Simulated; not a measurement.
BeTe (zinc blende): measured values beside static-lattice DFT from the program (plane waves, PAW), each functional on its own relaxed cell.

Basis and source of the measured values:
- a, V: temperature not stated; as given in Fabio Bernardini, Maria Peressi, Vincenzo Fiorentini, Physical review. B, Condensed matter (2000), arXiv:cond-mat/0007180
- B₀: room temperature; as given in arXiv:2303.01780
- gap: temperature not stated; as given in arXiv:1807.05623

```
quantity                           measured    PBE
---------------------------------  --------  -----
a (Å)                                 5.626  5.664
V (Å³/atom)                           22.26  22.71
B₀ (GPa)                               67.0   56.4
gap (eV)                               2.80   2.03
gap with spin–orbit coupling (eV)      2.80   1.74
```

Where the basis is not the static lattice, differences also hold thermal and zero-point effects, which the calculations leave out.

The cell was relaxed under the symmetry of its start. Spin–orbit coupling is left out wherever it is not named.

Potentials: the earlier of the program's two PAW sets.

The program is a plane-wave DFT code.
